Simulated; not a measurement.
# SiH₃O (doublet): correlated methods under varied settings at distance Si1–O2 = 2.071 Å

Aim: run SiH₃O (doublet) at one geometry under a spread of methods and options, and see what each costs and gives.

Computed with an electronic-structure code, Gaussian basis. Level: the settings change from run to run.

26 further runs of the same task are left out: 1 for a mislabelled method, 1 for a known fault of the program, 20 that didn't finish, 4 set aside as unsound or not needed.

## (1) What is computed

The geometry derives from a PBE0/def2-TZVP stationary point (not a proven minimum). One bond is set to the value named and the two fragments are kept rigid.

5 atoms, charge 0, spin multiplicity 2.

Atoms are counted from 1 here; the program's logs count them from 0.

Bond lengths: Si1–H3 1.493 Å, Si1–H4 1.485 Å, Si1–H5 1.485 Å. Angles: H3–Si1–H4 110.4°, H3–Si1–H5 110.4°, H4–Si1–H5 110.2°.

## (2) HF/def2-mTZVP

in.yaml reads:

```yaml
crystal:
  periodic: [false, false, false]
  atoms:
    - {symbol: Si, position_ang: [0.006259, 0.000000, 0.673220]}
    - {symbol: O, position_ang: [-0.026253, 0.000002, -1.397525]}
    - {symbol: H, position_ang: [1.478468, -0.000114, 0.923626]}
    - {symbol: H, position_ang: [-0.617982, 1.217950, 1.250516]}
    - {symbol: H, position_ang: [-0.618170, -1.217854, 1.250516]}
basis:
  gaussian: {orbitals: def2-mTZVP}
magnetization: {spin_polarized: false, initial_magnetization: 1}
hamiltonian: {xc: hf}
scf: {lower_state_search: light}
output: {forces: true, orbitals: {seedname: orbitals}}
```

On the command line:

```console
> dft run in.yaml --threads 1 --pin off --events-out ev --progress --plain --max-ram 2393MiB
```

Log:

```text
Functional definition: HF
  name "HF"
  cite "Fock, Z. Phys. 61, 126 (1930) doi:10.1007/BF01340294"
  parent pbe
  exchange = exact_x
  correlation = 0
502 factors; integrals over basis functions are off by at most 7.4e-4 eV
mean field evaluation 1: about -9937.9401 eV, gradient 3.8e1 eV
mean field evaluation 2: about -9937.9403 eV, gradient 3.8e1 eV
mean field evaluation 4: about -9945.1937 eV, gradient 7.8e0 eV
mean field evaluation 8: about -9945.6034 eV, gradient 3.6e-1 eV
mean field evaluation 16: about -9945.3911 eV, gradient 5.5e0 eV
mean field evaluation 32: about -9945.5623 eV, gradient 3.3e-2 eV
mean field evaluation 64: about -9945.5710 eV, gradient 6.7e-1 eV
mean field evaluation 96: about -9945.6020 eV, gradient 7.7e-1 eV
mean field -9945.60515416 eV, -365.4942480422 hartree, gradient 8.3e-6 eV, S^2 0.750000; 4 other end points of the search recorded, 0 dependent functions left out
the calculation of the forces begins
reference -9945.60515416 eV, -365.4942480422 hartree; 13, 12 occupied and 42, 43 virtual orbitals, 502 factors
Total energy: -9945.60515416 eV, -365.4942480422 hartree
Atom 0 at     0.006259     0.000000     0.673220 Å, force     0.644068    -0.000050    -3.599235 eV/Å
Atom 1 at    -0.026253     0.000002    -1.397525 Å, force    -0.155381     0.000012     4.747115 eV/Å
Atom 2 at     1.478468    -0.000114     0.923626 Å, force    -0.568830     0.000044    -0.160618 eV/Å
Atom 3 at    -0.617982     1.217950     1.250516 Å, force     0.040047    -0.306638    -0.493631 eV/Å
Atom 4 at    -0.618170    -1.217854     1.250516 Å, force     0.040095     0.306632    -0.493631 eV/Å
Dipole moment:    -0.041956     0.000003     0.650820 e Å
```

It took 1.1 s on 1 thread of Arm Neoverse V1, shared host.

## (3) HF/def2-SVP

Edit in.yaml of step 2 so:

```diff
@@ -9,6 +9,6 @@
 basis:
-  gaussian: {orbitals: def2-mTZVP}
+  gaussian: {orbitals: def2-SVP}
 magnetization: {spin_polarized: false, initial_magnetization: 1}
 hamiltonian: {xc: hf}
-scf: {lower_state_search: light}
-output: {forces: true, orbitals: {seedname: orbitals}}
+scf: {lower_state_search: off}
+output: {orbitals: {seedname: orbitals}}
```

Launched as before.

Log:

```text
Functional definition: HF
  name "HF"
  cite "Fock, Z. Phys. 61, 126 (1930) doi:10.1007/BF01340294"
  parent pbe
  exchange = exact_x
  correlation = 0
these checks for a lower state are left out or cut short: stability, starts, cluster_reference, orbital_swaps, neighbouring_geometries, increment
451 factors; integrals over basis functions are off by at most 1.0e-3 eV
mean field evaluation 1: about -9933.8287 eV, gradient 3.5e1 eV
mean field evaluation 2: about -9933.8335 eV, gradient 3.5e1 eV
mean field evaluation 4: about -9940.3463 eV, gradient 6.2e0 eV
mean field evaluation 8: about -9940.5807 eV, gradient 1.0e0 eV
mean field evaluation 16: about -9940.5960 eV, gradient 2.0e-6 eV
mean field -9940.59602113 eV, -365.3101657986 hartree, gradient 2.0e-6 eV, S^2 0.750000; 0 other end points of the search recorded, 0 dependent functions left out
reference -9940.59602113 eV, -365.3101657986 hartree; 13, 12 occupied and 34, 35 virtual orbitals, 451 factors
Total energy: -9940.59602113 eV, -365.3101657986 hartree
Checks for a lower state left out: stability, starts, cluster_reference, orbital_swaps, neighbouring_geometries, increment
```

Wall time 0.21 s (1 thread of Arm Neoverse V1, shared host).

## (4) FCI states/STO-3G

Edit in.yaml of step 3 so:

```diff
@@ -9,6 +9,5 @@
 basis:
-  gaussian: {orbitals: def2-SVP}
+  gaussian: {orbitals: STO-3G}
 magnetization: {spin_polarized: false, initial_magnetization: 1}
-hamiltonian: {xc: hf}
-scf: {lower_state_search: off}
-output: {orbitals: {seedname: orbitals}}
+correlation: {active_space: {window: {electrons: 13, orbitals: 11}, states: [{multiplicity: 2, weights: [1, 1, 1]}, {multiplicity: 4, weights: [1]}], fixed_orbitals: true}}
+accuracy: high
```

Launched as before.

Log:

```text
Functional definition: HF
  name "HF"
  cite "Fock, Z. Phys. 61, 126 (1930) doi:10.1007/BF01340294"
  parent pbe
  exchange = exact_x
  correlation = 0
288 factors; integrals over basis functions are off by at most 3.8e-8 eV
mean field evaluation 1: about -9822.6971 eV, gradient 2.3e1 eV
mean field evaluation 2: about -9822.7013 eV, gradient 2.3e1 eV
mean field evaluation 4: about -9826.3731 eV, gradient 1.2e0 eV
mean field evaluation 8: about -9826.3836 eV, gradient 2.3e-4 eV
mean field evaluation 16: about -9826.3600 eV, gradient 1.4e-2 eV
mean field evaluation 32: about -9826.3710 eV, gradient 3.2e-1 eV
mean field -9826.38363627 eV, -361.1129380710 hartree, gradient 6.2e-9 eV, S^2 0.750000; 7 other end points of the search recorded, 0 dependent functions left out
reference -9826.38363627 eV, -361.1129380710 hartree; 13, 12 occupied and 4, 5 virtual orbitals, 288 factors
state -9829.22826460 eV, -361.2174762339 hartree
state -9829.20147232 eV, -361.2164916357 hartree
state -9825.06849562 eV, -361.0646075434 hartree
state -9825.39302253 eV, -361.0765336873 hartree
Total energy: -9827.22281377 eV, -361.1437772750 hartree
```

Wall time 3 s (1 thread of Arm Neoverse V1, shared host).

## (5) CCSD on ROHF/cc-pVDZ

Edit in.yaml of step 4 so:

```diff
@@ -9,5 +9,5 @@
 basis:
-  gaussian: {orbitals: STO-3G}
+  gaussian: {orbitals: cc-pVDZ}
 magnetization: {spin_polarized: false, initial_magnetization: 1}
-correlation: {active_space: {window: {electrons: 13, orbitals: 11}, states: [{multiplicity: 2, weights: [1, 1, 1]}, {multiplicity: 4, weights: [1]}], fixed_orbitals: true}}
-accuracy: high
+correlation: {method: ccsd, electrons: valence}
+scf: {lower_state_search: light}
```

Same command.

Log:

```text
Functional definition: HF
  name "HF"
  cite "Fock, Z. Phys. 61, 126 (1930) doi:10.1007/BF01340294"
  parent pbe
  exchange = exact_x
  correlation = 0
440 factors; integrals over basis functions are off by at most 1.2e-3 eV
mean field evaluation 1: about -9938.7153 eV, gradient 3.3e1 eV
mean field evaluation 2: about -9938.7346 eV, gradient 3.3e1 eV
mean field evaluation 4: about -9944.7476 eV, gradient 5.5e0 eV
mean field evaluation 8: about -9944.9407 eV, gradient 9.2e-1 eV
mean field evaluation 16: about -9944.9531 eV, gradient 2.7e-6 eV
mean field evaluation 32: about -9944.9531 eV, gradient 1.5e-3 eV
mean field evaluation 64: about -9942.8160 eV, gradient 1.5e1 eV
mean field evaluation 96: about -9943.0018 eV, gradient 1.1e1 eV
mean field evaluation 128: about -9942.8491 eV, gradient 1.6e0 eV
mean field evaluation 160: about -9944.9529 eV, gradient 2.1e-1 eV
mean field evaluation 192: about -9944.8689 eV, gradient 2.8e-1 eV
mean field evaluation 224: about -9944.9030 eV, gradient 2.3e-6 eV
mean field -9944.95314381 eV, -365.4702871036 hartree, gradient 2.7e-6 eV, S^2 0.750000; 9 other end points of the search recorded, 0 dependent functions left out
mean field evaluation 256: about -9945.0763 eV, gradient 7.4e-2 eV
mean field evaluation 288: about -9945.0275 eV, gradient 3.7e-4 eV
determinant -9944.95314381 eV, -365.4702871036 hartree, with singles and doubles -9952.84883584 eV, -365.7604484337 hartree
determinant -9944.90302584 eV, -365.4684453023 hartree, with singles and doubles -9952.78430361 eV, -365.7580769181 hartree
determinant -9942.88243477 eV, -365.3941899501 hartree, with singles and doubles -9950.64819756 eV, -365.6795764687 hartree
determinant -9944.95314381 eV, -365.4702871036 hartree, with singles and doubles -9952.85131953 eV, -365.7605397080 hartree
determinant -9944.90302584 eV, -365.4684453023 hartree, with singles and doubles -9952.78664978 eV, -365.7581631383 hartree
6 core orbitals not correlated: weight in the atoms' cores, before any rotation towards them, 1.000 or more for the frozen orbitals, at most 0.000 for the correlated occupied ones
reference -9944.95314381 eV, -365.4702871036 hartree; 7, 6 occupied and 34, 35 virtual orbitals, 440 factors
second order -6.82440275 eV of doubles, -0.07303225 eV of singles
cycle   1  -7.89817175 eV  change    4.0e-6 eV  update   3.2e-6
Total energy: -9952.85131556 eV, -365.7605395618 hartree
```

Run time: 4.1 s. Hardware: 1 thread of Arm Neoverse V1, shared host.

From the report: correlation -7.8982 eV; T1 0.021; largest double amplitude 0.05.

## (6) NEVPT2(1,4)/cc-pVDZ

Edit in.yaml of step 5 so:

```diff
@@ -11,3 +11,2 @@
 magnetization: {spin_polarized: false, initial_magnetization: 1}
-correlation: {method: ccsd, electrons: valence}
-scf: {lower_state_search: light}
+correlation: {method: sc_nevpt2, electrons: outside_noble_gas, active_space: {window: {electrons: 1, orbitals: 4}, states: [{multiplicity: 2, weights: [1, 0.5, 1]}]}}
```

Same command.

Log:

```text
Functional definition: HF
  name "HF"
  cite "Fock, Z. Phys. 61, 126 (1930) doi:10.1007/BF01340294"
  parent pbe
  exchange = exact_x
  correlation = 0
854 factors; integrals over basis functions are off by at most 2.2e-7 eV
mean field evaluation 1: about -9938.7171 eV, gradient 3.3e1 eV
mean field evaluation 2: about -9938.7350 eV, gradient 3.3e1 eV
mean field evaluation 4: about -9944.7475 eV, gradient 5.5e0 eV
mean field evaluation 8: about -9944.9408 eV, gradient 9.2e-1 eV
mean field evaluation 16: about -9944.9532 eV, gradient 2.9e-6 eV
mean field evaluation 32: about -9944.9268 eV, gradient 7.3e-1 eV
mean field evaluation 64: about -9944.9031 eV, gradient 2.3e-6 eV
mean field evaluation 96: about -9944.9530 eV, gradient 5.1e-2 eV
mean field -9944.95320702 eV, -365.4702894265 hartree, gradient 2.9e-6 eV, S^2 0.750000; 8 other end points of the search recorded, 0 dependent functions left out
reference -9944.95320702 eV, -365.4702894265 hartree; 13, 12 occupied and 34, 35 virtual orbitals, 854 factors
state -9943.86422223 eV, -365.4302699738 hartree
state -9937.48027756 eV, -365.1956643343 hartree
state -9933.64603518 eV, -365.0547585259 hartree
state -9943.86422223 eV, -365.4302699738 hartree; corrected -9952.05510066 eV, -365.7312792041 hartree
state -9937.48027756 eV, -365.1956643343 hartree; corrected -9944.24682367 eV, -365.4443303173 hartree
state -9933.64603518 eV, -365.0547585259 hartree; corrected -9940.67655816 eV, -365.3131254797 hartree
WARN: 1 active orbitals are nearly empty or full. The corrections depend on them more than the energy does, and are more stable in an active space without them
Total energy: -9945.94202826 eV, -365.5066279370 hartree
```

Run time: 12 s. Hardware: 1 thread of Arm Neoverse V1, shared host.

From the report: 3 determinants; active occupations (of the averaged states) 0.40, 0.40, 0.20, 0.00. The report marks this result as in doubt.

## (7) HF/cc-pVDZ

Edit in.yaml of step 6 so:

```diff
@@ -10,3 +10,5 @@
   gaussian: {orbitals: cc-pVDZ}
-magnetization: {spin_polarized: false, initial_magnetization: 1}
-correlation: {method: sc_nevpt2, electrons: outside_noble_gas, active_space: {window: {electrons: 1, orbitals: 4}, states: [{multiplicity: 2, weights: [1, 0.5, 1]}]}}
+magnetization: {spin_polarized: true, initial_magnetization: 1}
+hamiltonian: {xc: hf}
+accuracy: high
+output: {orbitals: {seedname: orbitals}}
```

Same command.

Log:

```text
Functional definition: HF
  name "HF"
  cite "Fock, Z. Phys. 61, 126 (1930) doi:10.1007/BF01340294"
  parent pbe
  exchange = exact_x
  correlation = 0
1013 factors; integrals over basis functions are off by at most 3.6e-9 eV
mean field evaluation 1: about -9940.7319 eV, gradient 2.3e1 eV
mean field evaluation 2: about -9940.7504 eV, gradient 2.3e1 eV
mean field evaluation 4: about -9944.9327 eV, gradient 3.0e0 eV
mean field evaluation 8: about -9945.0751 eV, gradient 2.6e-1 eV
mean field evaluation 16: about -9945.0797 eV, gradient 4.4e-6 eV
mean field evaluation 32: about -9945.0551 eV, gradient 5.5e-2 eV
mean field evaluation 64: about -9945.0143 eV, gradient 7.0e-1 eV
mean field evaluation 96: about -9945.0363 eV, gradient 1.4e-1 eV
mean field evaluation 128: about -9945.0797 eV, gradient 9.3e-6 eV
mean field -9945.07972806 eV, -365.4749389889 hartree, gradient 2.6e-8 eV, S^2 0.778314; 4 other end points of the search recorded, 0 dependent functions left out
reference -9945.07972806 eV, -365.4749389889 hartree; 13, 12 occupied and 34, 35 virtual orbitals, 1013 factors
Total energy: -9945.07972806 eV, -365.4749389889 hartree
```

Run time: 1.8 s. Hardware: 1 thread of Arm Neoverse V1, shared host.

From the report: ⟨S²⟩ of the determinant 0.778 (pure doublet: 0.75).

## (8) BCCD on UHF/cc-pVDZ

Edit in.yaml of step 7 so:

```diff
@@ -11,4 +11,4 @@
 magnetization: {spin_polarized: true, initial_magnetization: 1}
-hamiltonian: {xc: hf}
+correlation: {method: bccd, electrons: valence}
 accuracy: high
-output: {orbitals: {seedname: orbitals}}
+output: {forces: true}
```

Same command.

Log:

```text
Functional definition: HF
  name "HF"
  cite "Fock, Z. Phys. 61, 126 (1930) doi:10.1007/BF01340294"
  parent pbe
  exchange = exact_x
  correlation = 0
1013 factors; integrals over basis functions are off by at most 3.6e-9 eV
mean field evaluation 1: about -9940.7319 eV, gradient 2.3e1 eV
mean field evaluation 2: about -9940.7504 eV, gradient 2.3e1 eV
mean field evaluation 4: about -9944.9327 eV, gradient 3.0e0 eV
mean field evaluation 8: about -9945.0751 eV, gradient 2.6e-1 eV
mean field evaluation 16: about -9945.0797 eV, gradient 4.4e-6 eV
mean field evaluation 32: about -9945.0796 eV, gradient 4.3e-2 eV
mean field evaluation 64: about -9945.0262 eV, gradient 4.0e-1 eV
mean field evaluation 96: about -9945.0459 eV, gradient 2.1e0 eV
mean field evaluation 128: about -9945.0276 eV, gradient 2.3e-4 eV
mean field evaluation 160: about -9945.0107 eV, gradient 7.1e-1 eV
mean field evaluation 192: about -9945.0209 eV, gradient 3.5e-1 eV
mean field evaluation 224: about -9942.9831 eV, gradient 1.8e-4 eV
mean field evaluation 256: about -9945.0776 eV, gradient 1.6e-1 eV
mean field evaluation 288: about -9942.9831 eV, gradient 1.8e-4 eV
mean field -9945.07972806 eV, -365.4749389889 hartree, gradient 2.6e-8 eV, S^2 0.778314; 9 other end points of the search recorded, 0 dependent functions left out
determinant -9945.07972806 eV, -365.4749389889 hartree, with singles and doubles -9952.85091668 eV, -365.7605249032 hartree
determinant -9945.02757315 eV, -365.4730223314 hartree, with singles and doubles -9952.78639805 eV, -365.7581538874 hartree
determinant -9942.98314634 eV, -365.3978910318 hartree, with singles and doubles -9950.65059071 eV, -365.6796644155 hartree
determinant -9945.07972806 eV, -365.4749389889 hartree, with singles and doubles -9952.85446277 eV, -365.7606552196 hartree
determinant -9945.02757315 eV, -365.4730223314 hartree, with singles and doubles -9952.78984903 eV, -365.7582807084 hartree
6 core orbitals not correlated: weight in the atoms' cores, before any rotation towards them, 1.000 or more for the frozen orbitals, at most 0.000 for the correlated occupied ones
reference -9945.07972806 eV, -365.4749389889 hartree; 7, 6 occupied and 34, 35 virtual orbitals, 1013 factors
second order -6.75857557 eV of doubles, -0.00000000 eV of singles
cycle   1  -7.75465000 eV  change    2.0e-2 eV  update   1.1e-2
cycle   2  -7.75499400 eV  change   -3.4e-4 eV  update   3.4e-3
cycle   3  -7.75553583 eV  change   -5.4e-4 eV  update   1.9e-3
cycle   4  -7.75412870 eV  change    1.4e-3 eV  update   9.1e-4
cycle   5  -7.75442071 eV  change   -2.9e-4 eV  update   4.7e-4
cycle   6  -7.75444970 eV  change   -2.9e-5 eV  update   1.9e-4
cycle   7  -7.75444246 eV  change    7.2e-6 eV  update   6.8e-5
cycle   8  -7.75444807 eV  change   -5.6e-6 eV  update   3.0e-5
cycle   9  -7.75446241 eV  change   -1.4e-5 eV  update   1.5e-5
cycle  10  -7.75447074 eV  change   -8.3e-6 eV  update   7.6e-6
cycle  11  -7.75447497 eV  change   -4.2e-6 eV  update   3.6e-6
cycle  12  -7.75447626 eV  change   -1.3e-6 eV  update   1.9e-6
cycle  13  -7.75447630 eV  change   -4.4e-8 eV  update   1.3e-6
cycle  14  -7.75447626 eV  change    4.6e-8 eV  update   1.0e-6
cycle  15  -7.75447586 eV  change    4.0e-7 eV  update   6.4e-7
cycle  16  -7.75447595 eV  change   -8.6e-8 eV  update   2.9e-7
cycle  17  -7.75447584 eV  change    1.1e-7 eV  update   1.2e-7
cycle  18  -7.75447589 eV  change   -5.1e-8 eV  update   5.6e-8
cycle  19  -7.75447592 eV  change   -3.3e-8 eV  update   2.7e-8
cycle  20  -7.75447587 eV  change    5.9e-8 eV  update   6.8e-8
cycle  21  -7.75447587 eV  change   -4.6e-9 eV  update   2.0e-8
cycle  22  -7.75447586 eV  change    5.5e-9 eV  update   6.3e-9
cycle  23  -7.75447586 eV  change   3.9e-10 eV  update   2.8e-9
cycle  24  -7.75447586 eV  change   2.1e-10 eV  update   1.1e-9
the calculation of the forces begins
Total energy: -9952.83420392 eV, -365.7599107208 hartree
Atom 0 at     0.006259     0.000000     0.673220 Å, force     0.379264    -0.000030    -3.401035 eV/Å
Atom 1 at    -0.026253     0.000002    -1.397525 Å, force    -0.091471     0.000007     3.904839 eV/Å
Atom 2 at     1.478468    -0.000114     0.923626 Å, force    -0.152522     0.000012    -0.054594 eV/Å
Atom 3 at    -0.617982     1.217950     1.250516 Å, force    -0.067634     0.018245    -0.224605 eV/Å
Atom 4 at    -0.618170    -1.217854     1.250516 Å, force    -0.067637    -0.018235    -0.224605 eV/Å
Dipole moment:    -0.031363     0.000002     0.508831 e Å
```

Run time: 21 s. Hardware: 1 thread of Arm Neoverse V1, shared host.

From the report: ⟨S²⟩ of the determinant 0.778 (pure doublet: 0.75); correlation -7.7545 eV; largest double amplitude 0.05.

[end of part 1 of 2]
